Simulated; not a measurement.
According to r²SCAN in a plane-wave PAW code, Ir in the fcc (Cu type) structure (Fm-3m) relaxes to a = 3.845 Å. Ir has 12 nearest neighbours from 2.72 Å (cuboctahedral).

Electronic character: metallic (no gap).

Measured, for comparison: a (Å) 3.831 [static lattice; 0 K; as given in Daniel Mejia-Rodriguez, S. B. Trickey, Physical review. B. (2018), arXiv:1807.09216] against 3.845. The calculation is for a static lattice.

The cell was relaxed with r²SCAN under the symmetry of its start. The run is not spin-polarised. Spin–orbit coupling is left out wherever it is not named.

Potentials: the earlier of the program's two PAW sets. The files were generated under PBE; for other functionals the program regenerates the frozen cores, and for LDA and PBEsol the local potential too.
